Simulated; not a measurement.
# PH2+ (singlet): B3LYP, CAM-B3LYP over a scan of the distance P1–H3, cc-pVDZ

Aim: run PH2+ (singlet) with these functionals over a scan of the distance P1–H3, and hold them against the top wave-function level at the same points.

Program: an electronic-structure code, Gaussian basis. Level of theory: cc-pVDZ, all electrons in the functionals. These are calculated values, not measurements.

The runs, in order: B3LYP, CAM-B3LYP, at 1.154 Å; 1.281 Å; 1.429 Å; 1.538 Å; 1.754 Å; 1.929 Å; 2.275 Å; 2.591 Å; 3.076 Å; 3.937 Å; 4.902 Å.

9 further runs of the same task are left out: 9 that didn't finish. Runs told in other sessions of the task aren't counted.

## 1. What is computed

The geometry derives from a PBE0/def2-TZVP stationary point (not a proven minimum). One bond is set to the value named and the two fragments are kept rigid.

3 atoms, charge 1, spin multiplicity 1.

Atoms are counted from 1 here; the program's logs count them from 0.

Bond lengths: P1–H2 1.429 Å, P1–H3 1.429 Å. Angles: H2–P1–H3 91.7°.

No dispersion term is added. B3LYP takes the VWN-RPA correlation.

The geometry shown and the zero of energy belong to the point 1.429 Å. The yardstick, FCI, and other wave-function levels (R restricted, U unrestricted, valence and pair active spaces) come from earlier runs.

## 2. B3LYP, 1.154 Å

File in.yaml:

```yaml
crystal:
  periodic: [false, false, false]
  atoms:
    - {symbol: P, position_ang: [0.000000, -0.054969, 0.006033]}
    - {symbol: H, position_ang: [0.000000, 0.940426, -1.019523]}
    - {symbol: H, position_ang: [0.000000, 0.748763, 0.834122]}
basis:
  gaussian: {orbitals: cc-pVDZ}
total_charge: 1
magnetization: {spin_polarized: true, initial_magnetization: 0}
hamiltonian: {xc: {name: B3LYP}}
```

Started as:

```sh
> dft run in.yaml --threads 1 --pin off --events-out ev --progress --plain --max-ram 2393MiB
```

Log:

```text
Functional definition: B3LYP
  name "B3LYP"
  cite "Stephens, Devlin, Chabalowski & Frisch, J. Phys. Chem. 98, 11623 (1994) doi:10.1021/j100096a001"
  cite "Becke, Phys. Rev. A 38, 3098 (1988) doi:10.1103/PhysRevA.38.3098"
  cite "Lee, Yang & Parr, Phys. Rev. B 37, 785 (1988) doi:10.1103/PhysRevB.37.785"
  cite "Vosko, Wilk & Nusair, Can. J. Phys. 58, 1200 (1980) doi:10.1139/p80-159"
  parameter a0 = 0.2
  parameter ax = 0.72
  parameter ac = 0.81
  exchange = (1 - a0 - ax)*slater_x + ax*b88_x + a0*exact_x
  correlation = (1 - ac)*vwn_rpa_c + ac*lyp_c
279 factors; integrals over basis functions are off by at most 1.3e-3 eV
mean field evaluation 1: about -9308.7280 eV, gradient 8.8e0 eV
mean field evaluation 2: about -9309.2191 eV, gradient 3.3e0 eV
mean field evaluation 4: about -9309.2942 eV, gradient 9.8e-2 eV
mean field evaluation 8: about -9309.2929 eV, gradient 1.5e-3 eV
mean field evaluation 16: about -9309.2894 eV, gradient 8.0e-2 eV
mean field -9309.29286045 eV, -342.1102025561 hartree, gradient 9.0e-6 eV, S^2 0.000000; 1 other end points of the search recorded, 0 dependent functions left out
reference -9309.29301500 eV, -342.1102082357 hartree; 8, 8 occupied and 20, 20 virtual orbitals, 279 factors
Total energy: -9309.29301500 eV, -342.1102082357 hartree
```

Wall time 0.69 s (1 thread of Arm Neoverse V2, shared host).

From the report: ⟨S²⟩ of the determinant 0.000 (pure singlet: 0.00).

## 3. B3LYP, 1.281 Å

File in.yaml:

```yaml
crystal:
  periodic: [false, false, false]
  atoms:
    - {symbol: P, position_ang: [0.000000, -0.057672, 0.003249]}
    - {symbol: H, position_ang: [0.000000, 0.937723, -1.022307]}
    - {symbol: H, position_ang: [0.000000, 0.834513, 0.922470]}
basis:
  gaussian: {orbitals: cc-pVDZ}
total_charge: 1
magnetization: {spin_polarized: true, initial_magnetization: 0}
hamiltonian: {xc: {name: B3LYP}}
```

Launched as before.

Log, shortened:

```text
Functional definition: B3LYP
  name "B3LYP"
  cite "Stephens, Devlin, Chabalowski & Frisch, J. Phys. Chem. 98, 11623 (1994) doi:10.1021/j100096a001"
  cite "Becke, Phys. Rev. A 38, 3098 (1988) doi:10.1103/PhysRevA.38.3098"
  cite "Lee, Yang & Parr, Phys. Rev. B 37, 785 (1988) doi:10.1103/PhysRevB.37.785"
  cite "Vosko, Wilk & Nusair, Can. J. Phys. 58, 1200 (1980) doi:10.1139/p80-159"
[...]
279 factors; integrals over basis functions are off by at most 1.3e-3 eV
[...]
mean field -9310.32099939 eV, -342.1479859653 hartree, gradient 7.1e-6 eV, S^2 0.000000; 1 other end points of the search recorded, 0 dependent functions left out
reference -9310.32115543 eV, -342.1479916998 hartree; 8, 8 occupied and 20, 20 virtual orbitals, 279 factors
Total energy: -9310.32115543 eV, -342.1479916998 hartree
```

It took 0.48 s on 1 thread of Arm Neoverse V2, shared host.

From the report: ⟨S²⟩ of the determinant 0.000 (pure singlet: 0.00).

## 4. B3LYP, 1.429 Å

File in.yaml:

```yaml
crystal:
  periodic: [false, false, false]
  atoms:
    - {symbol: P, position_ang: [0.000000, -0.060825, 0.000000]}
    - {symbol: H, position_ang: [0.000000, 0.934570, -1.025556]}
    - {symbol: H, position_ang: [0.000000, 0.934568, 1.025558]}
basis:
  gaussian: {orbitals: cc-pVDZ}
total_charge: 1
magnetization: {spin_polarized: true, initial_magnetization: 0}
hamiltonian: {xc: {name: B3LYP}}
```

Same command.

Log, shortened:

```text
Functional definition: B3LYP
  name "B3LYP"
  cite "Stephens, Devlin, Chabalowski & Frisch, J. Phys. Chem. 98, 11623 (1994) doi:10.1021/j100096a001"
  cite "Becke, Phys. Rev. A 38, 3098 (1988) doi:10.1103/PhysRevA.38.3098"
  cite "Lee, Yang & Parr, Phys. Rev. B 37, 785 (1988) doi:10.1103/PhysRevB.37.785"
  cite "Vosko, Wilk & Nusair, Can. J. Phys. 58, 1200 (1980) doi:10.1139/p80-159"
[...]
282 factors; integrals over basis functions are off by at most 8.7e-4 eV
[...]
mean field -9310.66805512 eV, -342.1607400282 hartree, gradient 9.4e-7 eV, S^2 0.000000; 1 other end points of the search recorded, 0 dependent functions left out
reference -9310.66821255 eV, -342.1607458135 hartree; 8, 8 occupied and 20, 20 virtual orbitals, 282 factors
Total energy: -9310.66821255 eV, -342.1607458135 hartree
```

Run time: 0.48 s. Hardware: 1 thread of Arm Neoverse V2, shared host.

From the report: ⟨S²⟩ of the determinant 0.000 (pure singlet: 0.00).

## 5. B3LYP, 1.538 Å

File in.yaml:

```yaml
crystal:
  periodic: [false, false, false]
  atoms:
    - {symbol: P, position_ang: [0.000000, -0.063140, -0.002386]}
    - {symbol: H, position_ang: [0.000000, 0.932255, -1.027942]}
    - {symbol: H, position_ang: [0.000000, 1.008038, 1.101254]}
basis:
  gaussian: {orbitals: cc-pVDZ}
total_charge: 1
magnetization: {spin_polarized: true, initial_magnetization: 0}
hamiltonian: {xc: {name: B3LYP}}
```

Launched as before.

Log, shortened:

```text
Functional definition: B3LYP
  name "B3LYP"
  cite "Stephens, Devlin, Chabalowski & Frisch, J. Phys. Chem. 98, 11623 (1994) doi:10.1021/j100096a001"
  cite "Becke, Phys. Rev. A 38, 3098 (1988) doi:10.1103/PhysRevA.38.3098"
  cite "Lee, Yang & Parr, Phys. Rev. B 37, 785 (1988) doi:10.1103/PhysRevB.37.785"
  cite "Vosko, Wilk & Nusair, Can. J. Phys. 58, 1200 (1980) doi:10.1139/p80-159"
[...]
279 factors; integrals over basis functions are off by at most 1.4e-3 eV
[...]
mean field -9310.59362028 eV, -342.1580045982 hartree, gradient 8.6e-6 eV, S^2 0.000000; 1 other end points of the search recorded, 0 dependent functions left out
reference -9310.59377859 eV, -342.1580104162 hartree; 8, 8 occupied and 20, 20 virtual orbitals, 279 factors
Total energy: -9310.59377859 eV, -342.1580104162 hartree
```

Wall time 0.48 s (1 thread of Arm Neoverse V2, shared host).

From the report: ⟨S²⟩ of the determinant 0.000 (pure singlet: 0.00).

From 1.429 Å: +1.7 kcal/mol.

## 6. B3LYP, 1.754 Å

File in.yaml:

```yaml
crystal:
  periodic: [false, false, false]
  atoms:
    - {symbol: P, position_ang: [0.000000, -0.067737, -0.007121]}
    - {symbol: H, position_ang: [0.000000, 0.927658, -1.032677]}
    - {symbol: H, position_ang: [0.000000, 1.153880, 1.251516]}
basis:
  gaussian: {orbitals: cc-pVDZ}
total_charge: 1
magnetization: {spin_polarized: true, initial_magnetization: 0}
hamiltonian: {xc: {name: B3LYP}}
```

The command is unchanged.

Log, shortened:

```text
Functional definition: B3LYP
  name "B3LYP"
  cite "Stephens, Devlin, Chabalowski & Frisch, J. Phys. Chem. 98, 11623 (1994) doi:10.1021/j100096a001"
  cite "Becke, Phys. Rev. A 38, 3098 (1988) doi:10.1103/PhysRevA.38.3098"
  cite "Lee, Yang & Parr, Phys. Rev. B 37, 785 (1988) doi:10.1103/PhysRevB.37.785"
  cite "Vosko, Wilk & Nusair, Can. J. Phys. 58, 1200 (1980) doi:10.1139/p80-159"
[...]
283 factors; integrals over basis functions are off by at most 1.2e-3 eV
[...]
mean field -9310.05869629 eV, -342.1383465044 hartree, gradient 8.3e-6 eV, S^2 0.000000; 1 other end points of the search recorded, 0 dependent functions left out
reference -9310.05885642 eV, -342.1383523889 hartree; 8, 8 occupied and 20, 20 virtual orbitals, 283 factors
Total energy: -9310.05885642 eV, -342.1383523889 hartree
```

Run time: 0.48 s. Hardware: 1 thread of Arm Neoverse V2, shared host.

From the report: ⟨S²⟩ of the determinant 0.000 (pure singlet: 0.00).

From 1.429 Å: +14.1 kcal/mol.

## 7. B3LYP, 1.929 Å

File in.yaml:

```yaml
crystal:
  periodic: [false, false, false]
  atoms:
    - {symbol: P, position_ang: [0.000000, -0.071461, -0.010958]}
    - {symbol: H, position_ang: [0.000000, 0.923934, -1.036514]}
    - {symbol: H, position_ang: [0.000000, 1.272039, 1.373256]}
basis:
  gaussian: {orbitals: cc-pVDZ}
total_charge: 1
magnetization: {spin_polarized: true, initial_magnetization: 0}
hamiltonian: {xc: {name: B3LYP}}
```

Same command.

Log, shortened:

```text
Functional definition: B3LYP
  name "B3LYP"
  cite "Stephens, Devlin, Chabalowski & Frisch, J. Phys. Chem. 98, 11623 (1994) doi:10.1021/j100096a001"
  cite "Becke, Phys. Rev. A 38, 3098 (1988) doi:10.1103/PhysRevA.38.3098"
  cite "Lee, Yang & Parr, Phys. Rev. B 37, 785 (1988) doi:10.1103/PhysRevB.37.785"
  cite "Vosko, Wilk & Nusair, Can. J. Phys. 58, 1200 (1980) doi:10.1139/p80-159"
[...]
284 factors; integrals over basis functions are off by at most 6.1e-4 eV
[...]
mean field -9309.48004500 eV, -342.1170814615 hartree, gradient 4.0e-6 eV, S^2 0.000000; 1 other end points of the search recorded, 0 dependent functions left out
reference -9309.48020420 eV, -342.1170873119 hartree; 8, 8 occupied and 20, 20 virtual orbitals, 284 factors
Total energy: -9309.48020420 eV, -342.1170873119 hartree
```

Wall time 0.48 s (1 thread of Arm Neoverse V2, shared host).

From the report: ⟨S²⟩ of the determinant 0.000 (pure singlet: 0.00).

From 1.429 Å: +27.4 kcal/mol.

## 8. B3LYP, 2.275 Å

File in.yaml:

```yaml
crystal:
  periodic: [false, false, false]
  atoms:
    - {symbol: P, position_ang: [0.000000, -0.078824, -0.018544]}
    - {symbol: H, position_ang: [0.000000, 0.916571, -1.044100]}
    - {symbol: H, position_ang: [0.000000, 1.505657, 1.613953]}
basis:
  gaussian: {orbitals: cc-pVDZ}
total_charge: 1
magnetization: {spin_polarized: true, initial_magnetization: 0}
hamiltonian: {xc: {name: B3LYP}}
```

Same command.

Log, shortened:

```text
Functional definition: B3LYP
  name "B3LYP"
  cite "Stephens, Devlin, Chabalowski & Frisch, J. Phys. Chem. 98, 11623 (1994) doi:10.1021/j100096a001"
  cite "Becke, Phys. Rev. A 38, 3098 (1988) doi:10.1103/PhysRevA.38.3098"
  cite "Lee, Yang & Parr, Phys. Rev. B 37, 785 (1988) doi:10.1103/PhysRevB.37.785"
  cite "Vosko, Wilk & Nusair, Can. J. Phys. 58, 1200 (1980) doi:10.1139/p80-159"
[...]
281 factors; integrals over basis functions are off by at most 1.2e-3 eV
[...]
mean field -9308.35026556 eV, -342.0755628327 hartree, gradient 1.0e-5 eV, S^2 0.176294; 10 other end points of the search recorded, 0 dependent functions left out
reference -9308.35042850 eV, -342.0755688208 hartree; 8, 8 occupied and 20, 20 virtual orbitals, 281 factors
Total energy: -9308.35042850 eV, -342.0755688208 hartree
```

It took 1.6 s on 1 thread of Arm Neoverse V2, shared host.

From the report: ⟨S²⟩ of the determinant 0.176 (pure singlet: 0.00).

From 1.429 Å: +53.4 kcal/mol.

## 9. B3LYP, 2.591 Å

File in.yaml:

```yaml
crystal:
  periodic: [false, false, false]
  atoms:
    - {symbol: P, position_ang: [0.000000, -0.085548, -0.025472]}
    - {symbol: H, position_ang: [0.000000, 0.909847, -1.051028]}
    - {symbol: H, position_ang: [0.000000, 1.719018, 1.833781]}
basis:
  gaussian: {orbitals: cc-pVDZ}
total_charge: 1
magnetization: {spin_polarized: true, initial_magnetization: 0}
hamiltonian: {xc: {name: B3LYP}}
```

Same command.

Log, shortened:

```text
Functional definition: B3LYP
  name "B3LYP"
  cite "Stephens, Devlin, Chabalowski & Frisch, J. Phys. Chem. 98, 11623 (1994) doi:10.1021/j100096a001"
  cite "Becke, Phys. Rev. A 38, 3098 (1988) doi:10.1103/PhysRevA.38.3098"
  cite "Lee, Yang & Parr, Phys. Rev. B 37, 785 (1988) doi:10.1103/PhysRevB.37.785"
  cite "Vosko, Wilk & Nusair, Can. J. Phys. 58, 1200 (1980) doi:10.1139/p80-159"
[...]
282 factors; integrals over basis functions are off by at most 6.4e-4 eV
[...]
mean field -9307.72288019 eV, -342.0525068458 hartree, gradient 6.7e-6 eV, S^2 0.660942; 10 other end points of the search recorded, 0 dependent functions left out
reference -9307.72305030 eV, -342.0525130971 hartree; 8, 8 occupied and 20, 20 virtual orbitals, 282 factors
Total energy: -9307.72305030 eV, -342.0525130971 hartree
```

Run time: 1.8 s. Hardware: 1 thread of Arm Neoverse V2, shared host.

From the report: ⟨S²⟩ of the determinant 0.661 (pure singlet: 0.00). The determinant of B3LYP (⟨S²⟩ 0.66) is far from a pure spin state, so its energy mixes those of several spin states; that is harmless only where they are near-degenerate.

From 1.429 Å: +67.9 kcal/mol.

## 10. B3LYP, 3.076 Å

File in.yaml:

```yaml
crystal:
  periodic: [false, false, false]
  atoms:
    - {symbol: P, position_ang: [0.000000, -0.095868, -0.036105]}
    - {symbol: H, position_ang: [0.000000, 0.899527, -1.061661]}
    - {symbol: H, position_ang: [0.000000, 2.046488, 2.171174]}
basis:
  gaussian: {orbitals: cc-pVDZ}
total_charge: 1
magnetization: {spin_polarized: true, initial_magnetization: 0}
hamiltonian: {xc: {name: B3LYP}}
```

Same command.

Log, shortened:

```text
Functional definition: B3LYP
  name "B3LYP"
  cite "Stephens, Devlin, Chabalowski & Frisch, J. Phys. Chem. 98, 11623 (1994) doi:10.1021/j100096a001"
  cite "Becke, Phys. Rev. A 38, 3098 (1988) doi:10.1103/PhysRevA.38.3098"
  cite "Lee, Yang & Parr, Phys. Rev. B 37, 785 (1988) doi:10.1103/PhysRevB.37.785"
  cite "Vosko, Wilk & Nusair, Can. J. Phys. 58, 1200 (1980) doi:10.1139/p80-159"
[...]
283 factors; integrals over basis functions are off by at most 6.4e-4 eV
[...]
mean field -9307.36664163 eV, -342.0394153203 hartree, gradient 4.8e-6 eV, S^2 0.987479; 12 other end points of the search recorded, 0 dependent functions left out
reference -9307.36682351 eV, -342.0394220041 hartree; 8, 8 occupied and 20, 20 virtual orbitals, 283 factors
Total energy: -9307.36682351 eV, -342.0394220041 hartree
```

It took 2.6 s on 1 thread of Arm Neoverse V2, shared host.

From the report: ⟨S²⟩ of the determinant 0.987 (pure singlet: 0.00). The determinant of B3LYP (⟨S²⟩ 0.99) is far from a pure spin state, so its energy mixes those of several spin states; that is harmless only where they are near-degenerate.

From 1.429 Å: +76.1 kcal/mol.

## 11. B3LYP, 3.937 Å

File in.yaml:

```yaml
crystal:
  periodic: [false, false, false]
  atoms:
    - {symbol: P, position_ang: [0.000000, -0.114190, -0.054982]}
    - {symbol: H, position_ang: [0.000000, 0.881205, -1.080538]}
    - {symbol: H, position_ang: [0.000000, 2.627831, 2.770135]}
basis:
  gaussian: {orbitals: cc-pVDZ}
total_charge: 1
magnetization: {spin_polarized: true, initial_magnetization: 0}
hamiltonian: {xc: {name: B3LYP}}
```

Launched as before.

Log, shortened:

```text
Functional definition: B3LYP
  name "B3LYP"
  cite "Stephens, Devlin, Chabalowski & Frisch, J. Phys. Chem. 98, 11623 (1994) doi:10.1021/j100096a001"
  cite "Becke, Phys. Rev. A 38, 3098 (1988) doi:10.1103/PhysRevA.38.3098"
  cite "Lee, Yang & Parr, Phys. Rev. B 37, 785 (1988) doi:10.1103/PhysRevB.37.785"
  cite "Vosko, Wilk & Nusair, Can. J. Phys. 58, 1200 (1980) doi:10.1139/p80-159"
[...]
281 factors; integrals over basis functions are off by at most 6.5e-4 eV
[...]
mean field -9307.18129112 eV, -342.0326038145 hartree, gradient 5.2e-6 eV, S^2 1.004162; 7 other end points of the search recorded, 0 dependent functions left out
reference -9307.18150195 eV, -342.0326115626 hartree; 8, 8 occupied and 20, 20 virtual orbitals, 281 factors
Total energy: -9307.18150195 eV, -342.0326115626 hartree
```

Wall time 2 s (1 thread of Arm Neoverse V2, shared host).

From the report: ⟨S²⟩ of the determinant 1.004 (pure singlet: 0.00). The determinant of B3LYP (⟨S²⟩ 1.00) is far from a pure spin state, so its energy mixes those of several spin states; that is harmless only where they are near-degenerate.

From 1.429 Å: +80.4 kcal/mol.

## 12. B3LYP, 4.902 Å

File in.yaml:

```yaml
crystal:
  periodic: [false, false, false]
  atoms:
    - {symbol: P, position_ang: [0.000000, -0.134725, -0.076139]}
    - {symbol: H, position_ang: [0.000000, 0.860670, -1.101695]}
    - {symbol: H, position_ang: [0.000000, 3.279395, 3.441444]}
basis:
  gaussian: {orbitals: cc-pVDZ}
total_charge: 1
magnetization: {spin_polarized: true, initial_magnetization: 0}
hamiltonian: {xc: {name: B3LYP}}
```

Launched as before.

Log, shortened:

```text
Functional definition: B3LYP
  name "B3LYP"
  cite "Stephens, Devlin, Chabalowski & Frisch, J. Phys. Chem. 98, 11623 (1994) doi:10.1021/j100096a001"
  cite "Becke, Phys. Rev. A 38, 3098 (1988) doi:10.1103/PhysRevA.38.3098"
  cite "Lee, Yang & Parr, Phys. Rev. B 37, 785 (1988) doi:10.1103/PhysRevB.37.785"
  cite "Vosko, Wilk & Nusair, Can. J. Phys. 58, 1200 (1980) doi:10.1139/p80-159"
[...]
280 factors; integrals over basis functions are off by at most 6.5e-4 eV
[...]
mean field -9307.15841821 eV, -342.0317632508 hartree, gradient 8.0e-6 eV, S^2 1.003918; 7 other end points of the search recorded, 0 dependent functions left out
reference -9307.15864178 eV, -342.0317714668 hartree; 8, 8 occupied and 20, 20 virtual orbitals, 280 factors
Total energy: -9307.15864178 eV, -342.0317714668 hartree
```

Run time: 2.5 s. Hardware: 1 thread of Arm Neoverse V2, shared host.

From the report: ⟨S²⟩ of the determinant 1.004 (pure singlet: 0.00). The determinant of B3LYP (⟨S²⟩ 1.00) is far from a pure spin state, so its energy mixes those of several spin states; that is harmless only where they are near-degenerate.

From 1.429 Å: +80.9 kcal/mol.

## 13. CAM-B3LYP, 1.154 Å

File in.yaml:

```yaml
crystal:
  periodic: [false, false, false]
  atoms:
    - {symbol: P, position_ang: [0.000000, -0.054969, 0.006033]}
    - {symbol: H, position_ang: [0.000000, 0.940426, -1.019523]}
    - {symbol: H, position_ang: [0.000000, 0.748763, 0.834122]}
basis:
  gaussian: {orbitals: cc-pVDZ}
total_charge: 1
magnetization: {spin_polarized: true, initial_magnetization: 0}
hamiltonian: {xc: {name: CAM-B3LYP}}
```

Launched as before.

Log, shortened:

```text
Functional definition: CAM-B3LYP
  name "CAM-B3LYP"
  cite "Yanai, Tew & Handy, Chem. Phys. Lett. 393, 51 (2004) doi:10.1016/j.cplett.2004.06.011"
  cite "Iikura, Tsuneda, Yanai & Hirao, J. Chem. Phys. 115, 3540 (2001) doi:10.1063/1.1383587"
  cite "Becke, Phys. Rev. A 38, 3098 (1988) doi:10.1103/PhysRevA.38.3098"
  cite "Lee, Yang & Parr, Phys. Rev. B 37, 785 (1988) doi:10.1103/PhysRevB.37.785"
  cite "Vosko, Wilk & Nusair, Can. J. Phys. 58, 1200 (1980) doi:10.1139/p80-159"
[...]
  # Exact exchange under (alpha + beta erf(omega r))/r, Becke's under what is left of 1/r.
[...]
279 factors; integrals over basis functions are off by at most 1.3e-3 eV
105 factors; integrals over basis functions are off by at most 4.5e-6 eV
[...]
mean field -9308.81504846 eV, -342.0926432893 hartree, gradient 6.8e-6 eV, S^2 0.037108; 4 other end points of the search recorded, 0 dependent functions left out
reference -9308.81512396 eV, -342.0926460640 hartree; 8, 8 occupied and 20, 20 virtual orbitals, 279 factors
Total energy: -9308.81512396 eV, -342.0926460640 hartree
```

Run time: 1.2 s. Hardware: 1 thread of Arm Neoverse V2, shared host.

From the report: ⟨S²⟩ of the determinant 0.037 (pure singlet: 0.00).

## 14. CAM-B3LYP, 1.281 Å

File in.yaml:

```yaml
crystal:
  periodic: [false, false, false]
  atoms:
    - {symbol: P, position_ang: [0.000000, -0.057672, 0.003249]}
    - {symbol: H, position_ang: [0.000000, 0.937723, -1.022307]}
    - {symbol: H, position_ang: [0.000000, 0.834513, 0.922470]}
basis:
  gaussian: {orbitals: cc-pVDZ}
total_charge: 1
magnetization: {spin_polarized: true, initial_magnetization: 0}
hamiltonian: {xc: {name: CAM-B3LYP}}
```

Launched as before.

Log, shortened:

```text
Functional definition: CAM-B3LYP
  name "CAM-B3LYP"
  cite "Yanai, Tew & Handy, Chem. Phys. Lett. 393, 51 (2004) doi:10.1016/j.cplett.2004.06.011"
  cite "Iikura, Tsuneda, Yanai & Hirao, J. Chem. Phys. 115, 3540 (2001) doi:10.1063/1.1383587"
  cite "Becke, Phys. Rev. A 38, 3098 (1988) doi:10.1103/PhysRevA.38.3098"
  cite "Lee, Yang & Parr, Phys. Rev. B 37, 785 (1988) doi:10.1103/PhysRevB.37.785"
  cite "Vosko, Wilk & Nusair, Can. J. Phys. 58, 1200 (1980) doi:10.1139/p80-159"
[...]
  # Exact exchange under (alpha + beta erf(omega r))/r, Becke's under what is left of 1/r.
[...]
279 factors; integrals over basis functions are off by at most 1.3e-3 eV
105 factors; integrals over basis functions are off by at most 4.7e-6 eV
[...]
mean field -9309.83732066 eV, -342.1302110997 hartree, gradient 8.2e-6 eV, S^2 0.008443; 4 other end points of the search recorded, 0 dependent functions left out
reference -9309.83739680 eV, -342.1302138979 hartree; 8, 8 occupied and 20, 20 virtual orbitals, 279 factors
Total energy: -9309.83739680 eV, -342.1302138979 hartree
```

It took 1.2 s on 1 thread of Arm Neoverse V2, shared host.

From the report: ⟨S²⟩ of the determinant 0.008 (pure singlet: 0.00).

[end of part 1 of 2]
